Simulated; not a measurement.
# AlBH₂ (triplet): one geometry, many settings

What do other methods and options give for AlBH₂ (triplet) at this geometry, and how long do they take?

Program: an electronic-structure code, Gaussian basis. Level of theory: the settings change from run to run. These are calculated values, not measurements.

9 further runs of the same task are left out: 2 that didn't finish, 7 set aside as unsound or not needed.

**1. The system**

The geometry is a PBE0/def2-TZVP stationary point (not a proven minimum) of the parent state, kept for this charge and spin.

4 atoms, charge 0, spin multiplicity 3.

Atoms are counted from 1 here; the program's logs count them from 0.

Bond lengths: B1–Al2 2.320 Å, Al2–H3 1.598 Å, Al2–H4 1.598 Å. Angles: B1–Al2–H3 121.2°, B1–Al2–H4 121.2°, H3–Al2–H4 117.7°.

**2. CISDTQ/STO-3G**

The input, in.yaml:

```yaml
crystal:
  periodic: [false, false, false]
  atoms:
    - {symbol: B, position_ang: [0.000000, 0.000000, 1.731547]}
    - {symbol: Al, position_ang: [0.000000, 0.000000, -0.588094]}
    - {symbol: H, position_ang: [0.000000, -1.367107, -1.414802]}
    - {symbol: H, position_ang: [0.000000, 1.367107, -1.414802]}
basis:
  gaussian: {orbitals: STO-3G}
magnetization: {spin_polarized: false, initial_magnetization: 2}
correlation: {active_space: {ras: {orbitals: [3, 2, 5], electrons: 8, max_holes: 4, max_particles: 4}, fixed_orbitals: true}}
output: {forces: true}
```

Launch:

```bash
dft run in.yaml --threads 1 --pin off --events-out ev --progress --plain --max-ram 2393MiB
```

Standard output:

```text
Functional definition: HF
  name "HF"
  cite "Fock, Z. Phys. 61, 126 (1930) doi:10.1007/BF01340294"
  parent pbe
  exchange = exact_x
  correlation = 0
179 factors; integrals over basis functions are off by at most 8.3e-5 eV
mean field evaluation 1: about -7190.5462 eV, gradient 1.1e1 eV
mean field evaluation 2: about -7190.5523 eV, gradient 1.1e1 eV
mean field evaluation 4: about -7192.2752 eV, gradient 2.0e0 eV
mean field evaluation 8: about -7192.4862 eV, gradient 1.4e-2 eV
mean field evaluation 16: about -7192.3231 eV, gradient 1.4e-3 eV
mean field evaluation 32: about -7192.3231 eV, gradient 1.4e-3 eV
mean field -7192.48624059 eV, -264.3189940994 hartree, gradient 2.3e-6 eV, S^2 2.000000; 7 other end points of the search recorded, 0 dependent functions left out
reference -7192.48624059 eV, -264.3189940994 hartree; 11, 9 occupied and 5, 7 virtual orbitals, 179 factors
state -7194.48032967 eV, -264.3922755216 hartree
the calculation of the forces begins
Total energy: -7194.48032967 eV, -264.3922755216 hartree
Atom 0 at     0.000000     0.000000     1.731547 Å, force    -0.000000    -0.000000    -3.528389 eV/Å
Atom 1 at     0.000000     0.000000    -0.588094 Å, force     0.000000     0.000000     1.585929 eV/Å
Atom 2 at     0.000000    -1.367107    -1.414802 Å, force     0.000000     1.420177     0.971230 eV/Å
Atom 3 at     0.000000     1.367107    -1.414802 Å, force    -0.000000    -1.420177     0.971230 eV/Å
Dipole moment:    -0.000000     0.000000     0.044218 e Å
```

It took 1.4 s on 1 thread of Arm Neoverse N1, shared host.

From the report: 6,834 determinants.

**3. BCCD(T) on UHF/6-31G***

The input, in.yaml:

```yaml
crystal:
  periodic: [false, false, false]
  atoms:
    - {symbol: B, position_ang: [0.000000, 0.000000, 1.731547]}
    - {symbol: Al, position_ang: [0.000000, 0.000000, -0.588094]}
    - {symbol: H, position_ang: [0.000000, -1.367107, -1.414802]}
    - {symbol: H, position_ang: [0.000000, 1.367107, -1.414802]}
basis:
  gaussian: {orbitals: "6-31G*"}
magnetization: {spin_polarized: true, initial_magnetization: 2}
correlation: {method: bccd_t, electrons: outside_noble_gas, diis_vectors: 2}
scf: {lower_state_search: off}
```

Same command.

Standard output, cut to the lines that bear on the results:

```text
Functional definition: HF
  name "HF"
  cite "Fock, Z. Phys. 61, 126 (1930) doi:10.1007/BF01340294"
  parent pbe
[...]
368 factors; integrals over basis functions are off by at most 1.0e-3 eV
[...]
mean field -7281.62746355 eV, -267.5948736210 hartree, gradient 3.6e-6 eV, S^2 2.005495; 0 other end points of the search recorded, 0 dependent functions left out
6 core orbitals not correlated: weight in the atoms' cores, before any rotation towards them, 1.000 or more for the frozen orbitals, at most 0.000 for the correlated occupied ones
reference -7281.62746355 eV, -267.5948736210 hartree; 5, 3 occupied and 27, 29 virtual orbitals, 368 factors
second order -2.28392709 eV of doubles, -0.00000000 eV of singles
cycle   1  -2.82000801 eV  change   -5.4e-1 eV  update   7.0e-2
[...]
cycle  20  -3.12984663 eV  change   -1.8e-6 eV  update   4.0e-6
perturbative correction -0.10021384 eV, -0.0036827907 hartree
Total energy: -7284.85752402 eV, -267.7135761538 hartree
Checks for a lower state left out: stability, starts, cluster_reference, orbital_swaps, neighbouring_geometries, increment
```

Wall time 1.5 s (1 thread of Arm Neoverse N1, shared host).

From the report: ⟨S²⟩ of the determinant 2.005 (pure triplet: 2.00); correlation -3.2301 eV; largest double amplitude 0.07.

**4. BCCD on ROHF/6-31G**

The input, in.yaml:

```yaml
crystal:
  periodic: [false, false, false]
  atoms:
    - {symbol: B, position_ang: [0.000000, 0.000000, 1.731547]}
    - {symbol: Al, position_ang: [0.000000, 0.000000, -0.588094]}
    - {symbol: H, position_ang: [0.000000, -1.367107, -1.414802]}
    - {symbol: H, position_ang: [0.000000, 1.367107, -1.414802]}
basis:
  gaussian: {orbitals: 6-31G}
magnetization: {spin_polarized: false, initial_magnetization: 2}
correlation: {method: bccd, electrons: all, diis_vectors: 2}
scf: {omitted_lower_state_checks: [cluster_reference]}
```

Launched as before.

Standard output, cut to the lines that bear on the results:

```text
Functional definition: HF
  name "HF"
  cite "Fock, Z. Phys. 61, 126 (1930) doi:10.1007/BF01340294"
  parent pbe
[...]
328 factors; integrals over basis functions are off by at most 1.5e-4 eV
[...]
mean field -7280.86500461 eV, -267.5668537719 hartree, gradient 5.2e-6 eV, S^2 2.000000; 6 other end points of the search recorded, 0 dependent functions left out
reference -7280.86500461 eV, -267.5668537719 hartree; 11, 9 occupied and 15, 17 virtual orbitals, 328 factors
second order -1.69314985 eV of doubles, -0.01320276 eV of singles
cycle   1  -2.15782242 eV  change   -4.5e-1 eV  update   7.1e-2
[...]
cycle  16  -2.47451571 eV  change   -6.6e-6 eV  update   1.3e-5
Total energy: -7283.33952032 eV, -267.6577905471 hartree
Checks for a lower state left out: cluster_reference
```

Wall time 1.4 s (1 thread of Arm Neoverse N1, shared host).

From the report: correlation -2.4745 eV; largest double amplitude 0.07.

**5. CASSCF(6,4)/6-31G**

in.yaml, as its differences from that of step 4:

```diff
@@ -10,3 +10,4 @@
 magnetization: {spin_polarized: false, initial_magnetization: 2}
-correlation: {method: bccd, electrons: all, diis_vectors: 2}
-scf: {omitted_lower_state_checks: [cluster_reference]}
+hamiltonian: {pseudopotentials: {relativity: none}}
+correlation: {active_space: {window: {electrons: 6, orbitals: 4}}}
+output: {forces: true}
```

Launched as before.

Standard output, cut to the lines that bear on the results:

```text
Functional definition: HF
  name "HF"
  cite "Fock, Z. Phys. 61, 126 (1930) doi:10.1007/BF01340294"
  parent pbe
[...]
328 factors; integrals over basis functions are off by at most 1.5e-4 eV
[...]
mean field -7280.86500461 eV, -267.5668537719 hartree, gradient 5.2e-6 eV, S^2 2.000000; 6 other end points of the search recorded, 0 dependent functions left out
reference -7280.86500461 eV, -267.5668537719 hartree; 11, 9 occupied and 15, 17 virtual orbitals, 328 factors
state -7280.86502481 eV, -267.5668545143 hartree
[...]
Total energy: -7280.86502481 eV, -267.5668545143 hartree
Atom 0 at     0.000000     0.000000     1.731547 Å, force    -0.000000     0.000000    -1.781743 eV/Å
Atom 1 at     0.000000     0.000000    -0.588094 Å, force     0.000000    -0.000000     1.490831 eV/Å
Atom 2 at     0.000000    -1.367107    -1.414802 Å, force    -0.000000    -0.106721     0.145456 eV/Å
Atom 3 at     0.000000     1.367107    -1.414802 Å, force     0.000000     0.106721     0.145456 eV/Å
Dipole moment:    -0.000000    -0.000000    -0.030465 e Å
```

It took 2 s on 1 thread of Arm Neoverse N1, shared host.

From the report: 16 determinants; active occupations 2.00, 2.00, 1.00, 1.00.

**6. MRCISD+Q(2,5)/6-31G**

in.yaml, as its differences from that of step 5:

```diff
@@ -10,4 +10,2 @@
 magnetization: {spin_polarized: false, initial_magnetization: 2}
-hamiltonian: {pseudopotentials: {relativity: none}}
-correlation: {active_space: {window: {electrons: 6, orbitals: 4}}}
-output: {forces: true}
+correlation: {method: fic_mrcisd_q, electrons: all, active_space: {window: {electrons: 2, orbitals: 5}}}
```

Same command.

Standard output, cut to the lines that bear on the results:

```text
Functional definition: HF
  name "HF"
  cite "Fock, Z. Phys. 61, 126 (1930) doi:10.1007/BF01340294"
  parent pbe
[...]
328 factors; integrals over basis functions are off by at most 1.5e-4 eV
[...]
mean field -7280.86500461 eV, -267.5668537719 hartree, gradient 5.2e-6 eV, S^2 2.000000; 6 other end points of the search recorded, 0 dependent functions left out
reference -7280.86500461 eV, -267.5668537719 hartree; 11, 9 occupied and 15, 17 virtual orbitals, 328 factors
state -7280.97031833 eV, -267.5707239796 hartree
contracted CI cycle   1: correlation 0.00000000 eV, 0.0000000000 hartree, residual 1.02e1 eV
contracted CI cycle   2: correlation -2.09238703 eV, -0.0768938050 hartree, residual 2.60e0 eV
contracted CI cycle   3: correlation -2.22777002 eV, -0.0818690381 hartree, residual 8.46e-1 eV
contracted CI cycle   4: correlation -2.24113041 eV, -0.0823600236 hartree, residual 2.28e-1 eV
contracted CI cycle   5: correlation -2.24245757 eV, -0.0824087958 hartree, residual 9.07e-2 eV
contracted CI cycle   6: correlation -2.24266391 eV, -0.0824163786 hartree, residual 3.66e-2 eV
contracted CI cycle   7: correlation -2.24269168 eV, -0.0824173992 hartree, residual 1.27e-2 eV
contracted CI cycle   8: correlation -2.24269524 eV, -0.0824175299 hartree, residual 5.24e-3 eV
contracted CI cycle   9: correlation -2.24269586 eV, -0.0824175528 hartree, residual 1.98e-3 eV
state -7280.97031833 eV, -267.5707239796 hartree; corrected -7283.39214121 eV, -267.6597243291 hartree
WARN: 1 active orbitals are nearly empty or full. The corrections depend on them more than the energy does, and are more stable in an active space without them
Total energy: -7283.39214121 eV, -267.6597243291 hartree
```

Wall time 2.5 s (1 thread of Arm Neoverse N1, shared host).

From the report: 8 determinants; active occupations 1.00, 1.00, 0.00, 0.00, 0.00. The report marks this result as in doubt.

**7. MP2 on ROHF/6-31G**

in.yaml, as its differences from that of step 6:

```diff
@@ -10,2 +10,3 @@
 magnetization: {spin_polarized: false, initial_magnetization: 2}
-correlation: {method: fic_mrcisd_q, electrons: all, active_space: {window: {electrons: 2, orbitals: 5}}}
+correlation: {method: mp2, electrons: valence}
+output: {forces: true}
```

The command is unchanged.

Standard output, cut to the lines that bear on the results:

```text
Functional definition: HF
  name "HF"
  cite "Fock, Z. Phys. 61, 126 (1930) doi:10.1007/BF01340294"
  parent pbe
[...]
328 factors; integrals over basis functions are off by at most 1.5e-4 eV
[...]
mean field -7280.86500461 eV, -267.5668537719 hartree, gradient 5.2e-6 eV, S^2 2.000000; 6 other end points of the search recorded, 0 dependent functions left out
[...]
6 core orbitals not correlated: weight in the atoms' cores, before any rotation towards them, 1.000 or more for the frozen orbitals, at most 0.000 for the correlated occupied ones
reference -7280.86500461 eV, -267.5668537719 hartree; 5, 3 occupied and 15, 17 virtual orbitals, 328 factors
second order -1.57100559 eV of doubles, -0.01302241 eV of singles
[...]
Total energy: -7282.44903261 eV, -267.6250657272 hartree
Atom 0 at     0.000000     0.000000     1.731547 Å, force    -0.000000     0.000000    -1.566637 eV/Å
Atom 1 at     0.000000     0.000000    -0.588094 Å, force     0.000000    -0.000000     1.405258 eV/Å
Atom 2 at     0.000000    -1.367107    -1.414802 Å, force     0.000000    -0.252632     0.080690 eV/Å
Atom 3 at     0.000000     1.367107    -1.414802 Å, force    -0.000000     0.252632     0.080690 eV/Å
Dipole moment:    -0.000000    -0.000000     0.009261 e Å
```

It took 1 s on 1 thread of Arm Neoverse N1, shared host.

**8. MP2 on ROHF/6-31++G****

in.yaml, as its differences from that of step 7:

```diff
@@ -8,5 +8,4 @@
 basis:
-  gaussian: {orbitals: 6-31G}
+  gaussian: {orbitals: "6-31++G**"}
 magnetization: {spin_polarized: false, initial_magnetization: 2}
 correlation: {method: mp2, electrons: valence}
-output: {forces: true}
```

The command is unchanged.

Standard output, cut to the lines that bear on the results:

```text
Functional definition: HF
  name "HF"
  cite "Fock, Z. Phys. 61, 126 (1930) doi:10.1007/BF01340294"
  parent pbe
[...]
458 factors; integrals over basis functions are off by at most 1.0e-3 eV
[...]
mean field -7281.72130664 eV, -267.5983222912 hartree, gradient 1.5e-6 eV, S^2 2.000000; 7 other end points of the search recorded, 0 dependent functions left out
[...]
6 core orbitals not correlated: weight in the atoms' cores, before any rotation towards them, 1.000 or more for the frozen orbitals, at most 0.000 for the correlated occupied ones
reference -7281.72130664 eV, -267.5983222912 hartree; 5, 3 occupied and 43, 45 virtual orbitals, 458 factors
second order -2.65283346 eV of doubles, -0.03550344 eV of singles
Total energy: -7284.40964354 eV, -267.6971168500 hartree
```

Wall time 2.3 s (1 thread of Arm Neoverse N1, shared host).

**9. MRCISD+Q(relaxed)(8,6)/STO-3G**

in.yaml, as its differences from that of step 8:

```diff
@@ -8,4 +8,6 @@
 basis:
-  gaussian: {orbitals: "6-31++G**"}
+  gaussian: {orbitals: STO-3G}
 magnetization: {spin_polarized: false, initial_magnetization: 2}
-correlation: {method: mp2, electrons: valence}
+hamiltonian: {pseudopotentials: {relativity: scalar}}
+correlation: {method: fic_mrcisd_q_relaxed, electrons: valence, active_space: {window: {electrons: 8, orbitals: 6}}}
+scf: {lower_state_search: light}
```

Same command.

Standard output, cut to the lines that bear on the results:

```text
Functional definition: HF
  name "HF"
  cite "Fock, Z. Phys. 61, 126 (1930) doi:10.1007/BF01340294"
  parent pbe
[...]
179 factors; integrals over basis functions are off by at most 8.3e-5 eV
[...]
mean field -7201.72060569 eV, -264.6583507577 hartree, gradient 2.3e-6 eV, S^2 2.000000; 7 other end points of the search recorded, 0 dependent functions left out
reference -7201.72060569 eV, -264.6583507577 hartree; 11, 9 occupied and 5, 7 virtual orbitals, 179 factors
state -7202.25211432 eV, -264.6778833393 hartree
contracted CI cycle   1: correlation 0.00000000 eV, 0.0000000000 hartree, residual 6.47e0 eV
contracted CI cycle   2: correlation -1.27425821 eV, -0.0468281254 hartree, residual 1.82e0 eV
contracted CI cycle   3: correlation -1.37911365 eV, -0.0506814918 hartree, residual 5.64e-1 eV
contracted CI cycle   4: correlation -1.39173293 eV, -0.0511452417 hartree, residual 2.88e-1 eV
[...]
contracted CI cycle   6: correlation -1.63391198 eV, -0.0600451579 hartree, residual 2.38e-2 eV
contracted CI cycle   7: correlation -1.63393021 eV, -0.0600458276 hartree, residual 8.77e-3 eV
contracted CI cycle   8: correlation -1.63393281 eV, -0.0600459231 hartree, residual 2.73e-3 eV
contracted CI cycle   9: correlation -1.63393313 eV, -0.0600459352 hartree, residual 1.03e-3 eV
contracted CI cycle  10: correlation -1.63393317 eV, -0.0600459364 hartree, residual 3.93e-4 eV
state -7201.99685657 eV, -264.6685027901 hartree; corrected -7203.73348279 eV, -264.7323226267 hartree
state -7201.99685657 eV, -264.6685027901 hartree; corrected -7203.73348279 eV, -264.7323226267 hartree
the orbitals are reached from a further start. From the first start the search ends at -7202.25208380 eV, -264.6778822180 hartree
WARN: the results are in doubt because another end's mean lies 0.255 eV lower, and its corrected mean 0.007 eV higher
Total energy: -7203.73348279 eV, -264.7323226267 hartree
Relativity: scalar
In doubt: another end's mean lies 0.255 eV lower, and its corrected mean 0.007 eV higher
```

Run time: 1.9 s. Hardware: 1 thread of Arm Neoverse N1, shared host.

From the report: 48 determinants; active occupations 2.00, 2.00, 1.98, 1.00, 0.99, 0.03. The program marks this result as in doubt; its last lines say why.

**10. CCSD on UHF/6-31G**

The input, in.yaml:

```yaml
crystal:
  periodic: [false, false, false]
  atoms:
    - {symbol: B, position_ang: [0.000000, 0.000000, 1.731547]}
    - {symbol: Al, position_ang: [0.000000, 0.000000, -0.588094]}
    - {symbol: H, position_ang: [0.000000, -1.367107, -1.414802]}
    - {symbol: H, position_ang: [0.000000, 1.367107, -1.414802]}
basis:
  gaussian: {orbitals: 6-31G}
magnetization: {spin_polarized: true, initial_magnetization: 2}
correlation: {method: ccsd, electrons: valence}
```

Launched as before.

Standard output, cut to the lines that bear on the results:

```text
Functional definition: HF
  name "HF"
  cite "Fock, Z. Phys. 61, 126 (1930) doi:10.1007/BF01340294"
  parent pbe
[...]
328 factors; integrals over basis functions are off by at most 1.5e-4 eV
[...]
mean field -7280.88816744 eV, -267.5677049903 hartree, gradient 1.7e-6 eV, S^2 2.003618; 7 other end points of the search recorded, 0 dependent functions left out
determinant -7280.88816744 eV, -267.5677049903 hartree, with singles and doubles -7283.22470431 eV, -267.6535711364 hartree
determinant -7280.60190152 eV, -267.5571849117 hartree, with singles and doubles -7282.79120226 eV, -267.6376402300 hartree
determinant -7279.14027857 eV, -267.5034712589 hartree, with singles and doubles -7281.41695437 eV, -267.5871375514 hartree
determinant -7280.88816744 eV, -267.5677049903 hartree, with singles and doubles -7283.22399549 eV, -267.6535450878 hartree
determinant -7280.60190152 eV, -267.5571849117 hartree, with singles and doubles -7282.79138776 eV, -267.6376470468 hartree
6 core orbitals not correlated: weight in the atoms' cores, before any rotation towards them, 1.000 or more for the frozen orbitals, at most 0.000 for the correlated occupied ones
reference -7280.88816744 eV, -267.5677049903 hartree; 5, 3 occupied and 15, 17 virtual orbitals, 328 factors
second order -1.56468170 eV of doubles, -0.00000000 eV of singles
cycle   1  -2.33582490 eV  change    3.1e-6 eV  update   3.6e-6
Total energy: -7283.22399235 eV, -267.6535449722 hartree
```

Run time: 1.5 s. Hardware: 1 thread of Arm Neoverse N1, shared host.

From the report: ⟨S²⟩ of the determinant 2.004 (pure triplet: 2.00); correlation -2.3358 eV; T1 0.035; largest double amplitude 0.08.

**11. The runs in one table**

Where basis and cores are those of an earlier FCI/6-31G run (-7283.3189 eV), and the state is the same kind, the miss against it is given. † marks a result that the program doubts.

```
                                           level         correlated  functions  energy (eV)  from FCI (meV)   time
                                   CISDTQ/STO-3G            valence         16   -7194.4803                  1.4 s
                           BCCD(T) on UHF/6-31G*  outside noble gas         38   -7284.8575                  1.5 s
                              BCCD on ROHF/6-31G                all         26   -7283.3395                  1.4 s
                               CASSCF(6,4)/6-31G                            26   -7280.8650                    2 s
                           MRCISD+Q(2,5)/6-31G †                all         26   -7283.3921                  2.5 s
                               MP2 on ROHF/6-31G            valence         26   -7282.4490           869.9    1 s
                           MP2 on ROHF/6-31++G**            valence         54   -7284.4096                  2.3 s
MRCISD+Q(relaxed)(8,6)/STO-3G (relativity set) †            valence         16   -7203.7335                  1.9 s
                               CCSD on UHF/6-31G            valence         26   -7283.2240            94.9  1.5 s
```

**12. Outcome**

```
quantity                         value
    runs                             9
quickest        MP2 on ROHF/6-31G, 1 s
 slowest  MRCISD+Q(2,5)/6-31G †, 2.5 s
```

In words: Total energies in different bases, with other cores or another treatment of relativity can't be set against each other. MRCISD+Q(2,5)/6-31G † took 2 times as long as MP2 on ROHF/6-31G; the jobs differ in more than the method. Among the correlated runs with a miss given, it spans +95 to +870 meV.
